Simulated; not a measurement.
Chalcopyrite AgGaSe2 was calculated with PBE (PAW).

Numerical settings: plane-wave cutoff 520 eV, 8×8×8 k mesh, Fermi–Dirac smearing 0.01 eV, no spin polarisation, scalar-relativistic PAW data made under PBE.

The cell is scaled about its equilibrium volume:

Shape and atoms are relaxed at each volume.

| V (Å³/atom) | P (GPa) | direct gap at Γ (eV) | c (Å) | a (Å) |
|---|---|---|---|---|
| 24.705 | 2.26 | 0.314 | 11.076 | 5.974 |
| 25.219 | 1.06 | 0.263 | 11.175 | 6.009 |
| 25.734 | -0.01 | 0.215 | 11.262 | 6.047 |
| 26.249 | -0.95 | 0.173 | 11.353 | 6.082 |
| 26.763 | -1.80 | 0.132 | 11.440 | 6.118 |

A straight line through the gaps at Γ against ln V gives a volume deformation potential dE_g(Γ)/d ln V of -2.3 eV: the gap at Γ widens under compression.

Measured, for comparison: band gap 1.83 eV (temperature not stated, no zero-point or thermal correction, direct or pseudo-direct at Γ; as tabulated in Ghosh et al. (2024), arXiv:2401.16805).

Spin–orbit coupling is not included; it can close a gap this small.
